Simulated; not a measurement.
# H₃S+ (singlet): correlated methods under varied settings at distance S1–H2 = 1.357 Å

What do other methods and options give for H₃S+ (singlet) at this geometry, and how long do they take?

Program: an electronic-structure code, Gaussian basis. Level of theory: the settings change from run to run. These are calculated values, not measurements.

13 further runs of the same task are left out: 12 that didn't finish, 1 set aside as unsound or not needed.

## Step 1: The geometry

The geometry derives from a PBE0/def2-TZVP stationary point (not a proven minimum). One bond is set to the value named and the two fragments are kept rigid.

4 atoms, charge 1, spin multiplicity 1.

Atoms are counted from 1 here; the program's logs count them from 0.

Bond lengths: S1–H2 1.357 Å, S1–H3 1.357 Å, S1–H4 1.357 Å. Angles: H2–S1–H3 94.1°, H2–S1–H4 94.1°, H3–S1–H4 94.1°.

## Step 2: CISDTQ/6-31G

The input, in.yaml:

```yaml
crystal:
  periodic: [false, false, false]
  atoms:
    - {symbol: S, position_ang: [0.000369, 0.000007, -0.062458]}
    - {symbol: H, position_ang: [1.143423, 0.012160, 0.669098]}
    - {symbol: H, position_ang: [-0.588179, 0.987461, 0.658956]}
    - {symbol: H, position_ang: [-0.566998, -0.999827, 0.658874]}
basis:
  gaussian: {orbitals: 6-31G}
total_charge: 1
correlation: {active_space: {ras: {orbitals: [4, 0, 10], electrons: 8, max_holes: 4, max_particles: 4}, fixed_orbitals: true}}
```

Started as:

```bash
$ dft run in.yaml --threads 1 --pin off --events-out ev --progress --plain --max-ram 2393MiB
```

What it wrote:

```text
Functional definition: HF
  name "HF"
  cite "Fock, Z. Phys. 61, 126 (1930) doi:10.1007/BF01340294"
  parent pbe
  exchange = exact_x
  correlation = 0
236 factors; integrals over basis functions are off by at most 2.8e-4 eV
mean field evaluation 1: about -10853.0743 eV, gradient 1.5e1 eV
mean field evaluation 2: about -10853.0761 eV, gradient 1.5e1 eV
mean field evaluation 4: about -10853.9612 eV, gradient 6.6e-1 eV
mean field evaluation 8: about -10853.9635 eV, gradient 1.5e-6 eV
mean field -10853.96349921 eV, -398.8758015151 hartree, gradient 1.4e-6 eV, S^2 0.000000; 0 other end points of the search recorded, 0 dependent functions left out
reference -10853.96349921 eV, -398.8758015151 hartree; 9, 9 occupied and 10, 10 virtual orbitals, 236 factors
state -10856.30249603 eV, -398.9617580630 hartree
Total energy: -10856.30249603 eV, -398.9617580630 hartree
```

Run time: 1.2 s. Hardware: 1 thread of AMD EPYC, shared host.

From the report: 68,449 determinants.

## Step 3: BCCD(T) on RHF/cc-pVDZ

Changes to in.yaml since step 2:

```diff
@@ -8,4 +8,5 @@
 basis:
-  gaussian: {orbitals: 6-31G}
+  gaussian: {orbitals: cc-pVDZ, fitting: {mean_field: def2-universal-jkfit}}
 total_charge: 1
-correlation: {active_space: {ras: {orbitals: [4, 0, 10], electrons: 8, max_holes: 4, max_particles: 4}, fixed_orbitals: true}}
+magnetization: {spin_polarized: false}
+correlation: {method: bccd_t, electrons: all, diis_vectors: 2}
```

Same command.

What it wrote (excerpt; [...] marks lines left out):

```text
Functional definition: HF
  name "HF"
  cite "Fock, Z. Phys. 61, 126 (1930) doi:10.1007/BF01340294"
  parent pbe
[...]
182 factors; integrals over basis functions are off by at most 3.7e-1 eV
[...]
mean field -10856.60639818 eV, -398.9729262611 hartree, gradient 9.5e-7 eV, S^2 0.000000; 0 other end points of the search recorded, 0 dependent functions left out
reference -10856.60639818 eV, -398.9729262611 hartree; 9, 9 occupied and 24, 24 virtual orbitals, 182 factors
second order -4.19787297 eV of doubles, -0.00000000 eV of singles
cycle   1  -4.71893550 eV  change   -5.2e-1 eV  update   4.8e-2
[...]
cycle   9  -4.89589055 eV  change    9.4e-6 eV  update   4.9e-6
perturbative correction -0.11164640 eV, -0.0041029296 hartree
Total energy: -10861.61393513 eV, -399.1569498498 hartree
```

Wall time 1.3 s (1 thread of AMD EPYC, shared host).

From the report: correlation -5.0075 eV; largest double amplitude 0.05.

## Step 4: MP2 on UHF/def2-mTZVP

The input, in.yaml:

```yaml
crystal:
  periodic: [false, false, false]
  atoms:
    - {symbol: S, position_ang: [0.000369, 0.000007, -0.062458]}
    - {symbol: H, position_ang: [1.143423, 0.012160, 0.669098]}
    - {symbol: H, position_ang: [-0.588179, 0.987461, 0.658956]}
    - {symbol: H, position_ang: [-0.566998, -0.999827, 0.658874]}
basis:
  gaussian: {orbitals: def2-mTZVP, fitting: {mean_field: def2-universal-jkfit}}
total_charge: 1
magnetization: {spin_polarized: true, initial_magnetization: 0}
correlation: {method: mp2, electrons: all}
output: {forces: true}
```

Launched as before.

What it wrote (excerpt; [...] marks lines left out):

```text
Functional definition: HF
  name "HF"
  cite "Fock, Z. Phys. 61, 126 (1930) doi:10.1007/BF01340294"
  parent pbe
[...]
182 factors; integrals over basis functions are off by at most 5.9e-1 eV
[...]
mean field -10856.47421178 eV, -398.9680685005 hartree, gradient 1.4e-6 eV, S^2 0.000000; 0 other end points of the search recorded, 0 dependent functions left out
reference -10856.47421178 eV, -398.9680685005 hartree; 9, 9 occupied and 22, 22 virtual orbitals, 182 factors
second order -4.30007327 eV of doubles, -0.00000000 eV of singles
[...]
Total energy: -10860.77428505 eV, -399.1260932785 hartree
Atom 0 at     0.000369     0.000007    -0.062458 Å, force    -0.001337    -0.000024     0.228534 eV/Å
Atom 1 at     1.143423     0.012160     0.669098 Å, force     0.053927     0.000578    -0.075868 eV/Å
Atom 2 at    -0.588179     0.987461     0.658956 Å, force    -0.026789     0.046044    -0.076331 eV/Å
Atom 3 at    -0.566998    -0.999827     0.658874 Å, force    -0.025801    -0.046599    -0.076335 eV/Å
Dipole moment:    -0.002321    -0.000041     0.392420 e Å
```

It took 0.65 s on 1 thread of AMD EPYC, shared host.

From the report: ⟨S²⟩ of the determinant 0.000 (pure singlet: 0.00).

## Step 5: CASSCF(2,5)/def2-SVP

The input, in.yaml:

```yaml
crystal:
  periodic: [false, false, false]
  atoms:
    - {symbol: S, position_ang: [0.000369, 0.000007, -0.062458]}
    - {symbol: H, position_ang: [1.143423, 0.012160, 0.669098]}
    - {symbol: H, position_ang: [-0.588179, 0.987461, 0.658956]}
    - {symbol: H, position_ang: [-0.566998, -0.999827, 0.658874]}
basis:
  gaussian: {orbitals: def2-SVP}
total_charge: 1
correlation: {active_space: {window: {electrons: 2, orbitals: 5}}}
```

Launched as before.

What it wrote:

```text
Functional definition: HF
  name "HF"
  cite "Fock, Z. Phys. 61, 126 (1930) doi:10.1007/BF01340294"
  parent pbe
  exchange = exact_x
  correlation = 0
317 factors; integrals over basis functions are off by at most 1.1e-3 eV
mean field evaluation 1: about -10852.3128 eV, gradient 1.5e1 eV
mean field evaluation 2: about -10852.3150 eV, gradient 1.5e1 eV
mean field evaluation 4: about -10853.1693 eV, gradient 1.3e0 eV
mean field evaluation 8: about -10853.1804 eV, gradient 3.1e-4 eV
mean field -10853.18035655 eV, -398.8470215535 hartree, gradient 2.2e-6 eV, S^2 0.000000; 0 other end points of the search recorded, 0 dependent functions left out
reference -10853.18035655 eV, -398.8470215535 hartree; 9, 9 occupied and 24, 24 virtual orbitals, 317 factors
state -10853.88361396 eV, -398.8728657866 hartree
Total energy: -10853.88361396 eV, -398.8728657866 hartree
```

Wall time 1.3 s (1 thread of AMD EPYC, shared host).

From the report: 25 determinants; active occupations 1.97, 0.01, 0.01, 0.01, 0.00.

## Step 6: BCCD on UHF/cc-pVDZ

Changes to in.yaml since step 5:

```diff
@@ -8,4 +8,6 @@
 basis:
-  gaussian: {orbitals: def2-SVP}
+  gaussian: {orbitals: cc-pVDZ, point_charges: [{charge: -1.00, position_ang: [5.687, -0.956, -0.482]}]}
 total_charge: 1
-correlation: {active_space: {window: {electrons: 2, orbitals: 5}}}
+magnetization: {spin_polarized: true, initial_magnetization: 0}
+correlation: {method: bccd, electrons: all}
+scf: {lower_state_search: full}
```

Launched as before.

What it wrote (excerpt; [...] marks lines left out):

```text
Functional definition: HF
  name "HF"
  cite "Fock, Z. Phys. 61, 126 (1930) doi:10.1007/BF01340294"
  parent pbe
[...]
321 factors; integrals over basis functions are off by at most 1.2e-3 eV
[...]
mean field -10859.11450169 eV, -399.0650973649 hartree, gradient 4.8e-6 eV, S^2 0.000000; 0 other end points of the search recorded, 0 dependent functions left out
reference -10859.11450169 eV, -399.0650973649 hartree; 9, 9 occupied and 24, 24 virtual orbitals, 321 factors
second order -4.20274175 eV of doubles, -0.00000000 eV of singles
cycle   1  -4.72057798 eV  change   -5.2e-1 eV  update   4.8e-2
[...]
cycle   7  -4.89669888 eV  change   -2.0e-5 eV  update   1.5e-5
Total energy: -10864.01120057 eV, -399.2450477296 hartree
```

It took 1.7 s on 1 thread of AMD EPYC, shared host.

From the report: ⟨S²⟩ of the determinant 0.000 (pure singlet: 0.00); correlation -4.8967 eV; largest double amplitude 0.05.

## Step 7: CCSDT on RHF/def2-SVPD

The input, in.yaml:

```yaml
crystal:
  periodic: [false, false, false]
  atoms:
    - {symbol: S, position_ang: [0.000369, 0.000007, -0.062458]}
    - {symbol: H, position_ang: [1.143423, 0.012160, 0.669098]}
    - {symbol: H, position_ang: [-0.588179, 0.987461, 0.658956]}
    - {symbol: H, position_ang: [-0.566998, -0.999827, 0.658874]}
basis:
  gaussian: {orbitals: def2-SVPD}
total_charge: 1
magnetization: {spin_polarized: false}
correlation: {method: ccsdt, electrons: outside_noble_gas}
scf: {lower_state_search: off}
```

Launched as before.

What it wrote (excerpt; [...] marks lines left out):

```text
Functional definition: HF
  name "HF"
  cite "Fock, Z. Phys. 61, 126 (1930) doi:10.1007/BF01340294"
  parent pbe
[...]
811 factors; integrals over basis functions are off by at most 2.2e-7 eV
[...]
mean field -10853.33072577 eV, -398.8525475202 hartree, gradient 1.6e-6 eV, S^2 0.000000; 0 other end points of the search recorded, 0 dependent functions left out
5 core orbitals not correlated: weight in the atoms' cores, before any rotation towards them, 1.000 or more for the frozen orbitals, at most 0.000 for the correlated occupied ones
reference -10853.33072577 eV, -398.8525475202 hartree; 4, 4 occupied and 42, 42 virtual orbitals, 811 factors
second order -4.15461515 eV of doubles, -0.00000000 eV of singles
cycle   1  -4.68779850 eV  change   -5.3e-1 eV  update   5.7e-2
[...]
cycle  12  -5.01563226 eV  change   -3.6e-7 eV  update   1.3e-7
Total energy: -10858.34635803 eV, -399.0368686062 hartree
Checks for a lower state left out: stability, starts, cluster_reference, orbital_swaps, neighbouring_geometries, increment
```

Wall time 6.5 s (1 thread of AMD EPYC, shared host).

From the report: correlation -5.0156 eV; T1 0.010; largest double amplitude 0.05.

## Step 8: All runs side by side

```
                                      level         correlated  functions  energy (eV)    time
                               CISDTQ/6-31G            valence         19  -10856.3025   1.2 s
                     BCCD(T) on RHF/cc-pVDZ                all         33  -10861.6139   1.3 s
                      MP2 on UHF/def2-mTZVP                all         31  -10860.7743  0.65 s
                       CASSCF(2,5)/def2-SVP                            33  -10853.8836   1.3 s
BCCD on UHF/cc-pVDZ (beside a point charge)                all         33  -10864.0112   1.7 s
                     CCSDT on RHF/def2-SVPD  outside noble gas         51  -10858.3464   6.5 s
```

## Step 9: Summary of results

| quantity | value |
| --- | --- |
| runs | 6 |
| quickest | MP2 on UHF/def2-mTZVP, 0.65 s |
| slowest | CCSDT on RHF/def2-SVPD, 6.5 s |

Total energies in different bases, with other cores or another treatment of relativity can't be set against each other. CCSDT on RHF/def2-SVPD took 10 times as long as MP2 on UHF/def2-mTZVP; the jobs differ in more than the method.
